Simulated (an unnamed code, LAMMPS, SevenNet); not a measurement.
## hcp Zn, elastic constant C33

Reference value: 68.5 GPa (measured, 0 K, extrapolated to 0 K; zero-point effects included; as tabulated in Galib et al. (2023), arXiv:2209.08184).

```
level (code)          value (GPa)  cell (Å³/atom)
--------------------  -----------  --------------
ReaxFF ZnOH (LAMMPS)          210           14.69
SevenNet-0                   44.6           15.47
LDA (unnamed code)                  ___           13.62
PBE (unnamed code)                 65.4           15.24
r²SCAN (unnamed code)              71.7           14.47
```

Problem. Complete the blanks.

Solution. 
- LDA (unnamed code), value (GPa): 92.8

Differences against the reference: ReaxFF ZnOH +207 %, SevenNet-0 -35 %, LDA +35 %, PBE -4.5 %, r²SCAN +4.7 %.

Leaving aside ReaxFF ZnOH (doubt noted below): Once the reference is moved by up to 3.3 % (a margin picked here for doubts on the reference and the settings, and for temperature and zero-point motion) and values within 1.7 % count as equal, the nearest can be PBE (-4.5 %) or r²SCAN (+4.7 %). By the same margin the farthest can be LDA (+35 %) or SevenNet-0 (-35 %). Within 20 %: PBE, r²SCAN.

The measured value isn't corrected to a static lattice, so vibrations enter the comparison.  ReaxFF ZnOH: the force field was made for zinc oxide and its contact with water, so the pure metal is outside its main purpose; the cell has another shape than the first-principles one, perhaps another minimum in the same group. Each level is taken at its own relaxed cell. Cutoffs differ between the levels. The unnamed code's density-functional and Hartree–Fock values are scalar-relativistic unless marked +SOC, with PAW data made under PBE.

Empirical potentials (ReaxFF ZnOH) are fitted to chosen data: where that held the value shown, agreement is built in, and what lay outside the fit can be far off. Machine-learned potentials (SevenNet-0) are trained on DFT data: a solid inside that data is no test of them.

Differences are worked out from the printed values.
